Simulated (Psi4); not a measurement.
**H2S (hydrogen sulfide) at BHLYP/aug-cc-pVTZ**

Aim: the energy change on altering one bond length of H2S (hydrogen sulfide) at BHLYP/aug-cc-pVTZ, from 2 runs. 

The results are computed with Psi4 1.11.

**What was measured.**

From NIST CCCBDB, for the gas: dipole moment 0.97 D.

The results are compared with them further down.

### 1 The system as given

H2S has 3 atoms, charge 0, and is taken as a singlet. SMILES: `S`. The shape is that of a PBE0-D4/def2-TZVP optimisation.

Bond lengths: S1–H2 1.341 Å, S1–H3 1.341 Å. Angles: H2–S1–H3 92.3°.

### 2 A single-point energy at BHLYP/aug-cc-pVTZ

input.inp reads:

```
memory 1600 MB

molecule m {
  0 1
  S      0.495500    -0.280600     0.243900
  H      0.097900     0.997700     0.162400
  H     -0.593400    -0.717100    -0.406300
  units angstrom
  symmetry c1
}

set globals {
  reference rks
  puream true
  e_convergence 1e-09
  d_convergence 1e-08
  scf_type pk
  dft_radial_points 99
  dft_spherical_points 590
}

E, wfn = energy("bhhlyp/aug-cc-pVTZ", return_wfn=True)
oeprop(wfn, "WIBERG_LOWDIN_INDICES", "MULLIKEN_CHARGES", "LOWDIN_CHARGES")
print_variables()
```

On the command line:

```
$ psi4 input.inp input.out -n 1
```

input.out:

```text
[...]
  Running in c1 symmetry.
[...]
  Nuclear repulsion =   12.899079478906824
[...]
  Multiplicity = 1
[...]
  Nalpha       = 9
  Nbeta        = 9
[...]
    Number of basis functions: 96
[...]
   @RKS iter   1:  -399.36766653027837   -1.99661e-01   2.95916e-03 DIIS/ADIIS
[...]
   @RKS iter   9:  -399.40686658958106   -1.64846e-12   7.85111e-10 DIIS
[...]
    Orbital Energies [Eh]
    ---------------------
    Doubly Occupied:
       1A    -90.077623     2A     -8.343650     3A     -6.201404
       4A     -6.199150     5A     -6.194982     6A     -0.843913
       7A     -0.508567     8A     -0.428129     9A     -0.319489
[...]
  @RKS Final Energy:  -399.40686658958106
   => Energetics <=
    Nuclear Repulsion Energy =             12.8990794789068239
    One-Electron Energy =                -576.6983659612551492
    Two-Electron Energy =                 177.9385864698027149
    DFT Exchange-Correlation Energy =     -13.5461665770354518
    Empirical Dispersion Energy =           0.0000000000000000
    VV10 Nonlocal Energy =                  0.0000000000000000
    Total Energy =                       -399.4068665895810568
[...]
 Multipole Moments:
 ------------------------------------------------------------------------------------
     Multipole            Electronic (a.u.)      Nuclear  (a.u.)        Total (a.u.)
 ------------------------------------------------------------------------------------
 L = 1.  Multiply by 2.5417464519 to convert [e a0] to [Debye]
 Dipole X            :          1.0960861           -1.4581145           -0.3620284
 Dipole Y            :         -0.5600372            0.7450325            0.1849952
 Dipole Z            :          0.0000000            0.0000000            0.0000000
 Magnitude           :                                                    0.4065560
[...]
  Mulliken Charges: (a.u.)
   Center  Symbol    Alpha    Beta     Spin     Total
       1     S     8.13475  8.13475  0.00000 -0.26950
       2     H     0.43261  0.43261  0.00000  0.13477
       3     H     0.43264  0.43264  0.00000  0.13473
   Total alpha =  9.00000, Total beta =  9.00000, Total charge = -0.00000
  Lowdin Charges: (a.u.)
   Center  Symbol    Alpha    Beta     Spin     Total
       1     S     7.35038  7.35038  0.00000  1.29923
       2     H     0.82484  0.82484  0.00000 -0.64969
       3     H     0.82477  0.82477  0.00000 -0.64955
[...]
```

It took 7.8 s on 1 thread of Intel Xeon 6975P-C (Granite Rapids), shared host; peak memory 1 GiB.

### 3 The distorted shape: energy and gradient at BHLYP/aug-cc-pVTZ

h2s.in reads:

```
memory 1.6 GB

molecule {
  0 1
  S      0.822132    -0.149665     0.438938
  H      0.424532     1.128635     0.357438
  H     -0.593400    -0.717100    -0.406300
  symmetry c1
}

set {
  puream true
  e_convergence 1e-09
  d_convergence 1e-08
  scf_type pk
  dft_radial_points 99
  dft_spherical_points 590
}

result, w = gradient("bhhlyp/aug-cc-pVTZ", return_wfn=True)
```

On the command line:

```
$ psi4 -i h2s.in -o h2s.out -n 1
```

h2s.out:

```text
[...]
  Running in c1 symmetry.
[...]
  Nuclear repulsion =   11.404936181767493
[...]
  Multiplicity = 1
[...]
  Nalpha       = 9
  Nbeta        = 9
[...]
    Number of basis functions: 96
[...]
   @RKS iter   1:  -399.30571229775137   -2.94158e-01   3.16772e-03 ADIIS/DIIS
[...]
   @RKS iter   9:  -399.36079327711514   -6.29257e-11   6.44782e-09 DIIS
[...]
    Orbital Energies [Eh]
    ---------------------
    Doubly Occupied:
       1A    -90.098118     2A     -8.358589     3A     -6.216563
       4A     -6.214377     5A     -6.209452     6A     -0.817000
       7A     -0.473674     8A     -0.406864     9A     -0.318712
[...]
  @RKS Final Energy:  -399.36079327711514
   => Energetics <=
    Nuclear Repulsion Energy =             11.4049361817674928
    One-Electron Energy =                -573.6599607984690010
    Two-Electron Energy =                 176.3902958699044348
    DFT Exchange-Correlation Energy =     -13.4960645303180939
    Empirical Dispersion Energy =           0.0000000000000000
    VV10 Nonlocal Energy =                  0.0000000000000000
    Total Energy =                       -399.3607932771151354
[...]
 Multipole Moments:
 ------------------------------------------------------------------------------------
     Multipole            Electronic (a.u.)      Nuclear  (a.u.)        Total (a.u.)
 ------------------------------------------------------------------------------------
 L = 1.  Multiply by 2.5417464519 to convert [e a0] to [Debye]
 Dipole X            :          1.4472916           -1.7931304           -0.3458388
 Dipole Y            :         -0.4355205            0.6291489            0.1936284
 Dipole Z            :         -0.0000000           -0.0000000           -0.0000000
 Magnitude           :                                                    0.3963539
[...]
  -Total Gradient:
     Atom            X                  Y                   Z
    ------   -----------------  -----------------  -----------------
       1        0.080360014530     0.025185837885     0.000000000000
       2        0.000231540001     0.003753918421     0.000000000000
       3       -0.080591590376    -0.028939812292     0.000000000000
[...]
```

Run time: 18 s. Hardware: 1 thread of Intel Xeon 6975P-C (Granite Rapids), shared host; peak memory 1 GiB.

### 4 Results

Level: BHLYP/aug-cc-pVTZ.

```
                                                         quantity          value
                                        first shape: total energy  -399.40687 Eh
                                       first shape: dipole moment         1.03 D
                                         first shape: HOMO energy       -8.69 eV
                                         first shape: LUMO energy       -0.03 eV
                                       first shape: HOMO–LUMO gap        8.67 eV
                                    distorted shape: total energy  -399.36079 Eh
                                   distorted shape: dipole moment         1.01 D
                                     distorted shape: HOMO energy       -8.67 eV
                                     distorted shape: LUMO energy       -1.02 eV
                                   distorted shape: HOMO–LUMO gap        7.65 eV
                        distorted shape: largest force on an atom     4.403 eV/Å
energy change with the S1–H3 bond stretched from 1.341 to 1.744 Å       1.254 eV
```

With the S1–H3 bond stretched from 1.341 to 1.744 Å the energy rises by 1.25 eV (29 kcal/mol). The first shape isn't relaxed at this level, so the change isn't measured from a minimum. The measured dipole moment is 0.97 D (NIST CCCBDB); the computed value is 0.06 D (7 %) too high.
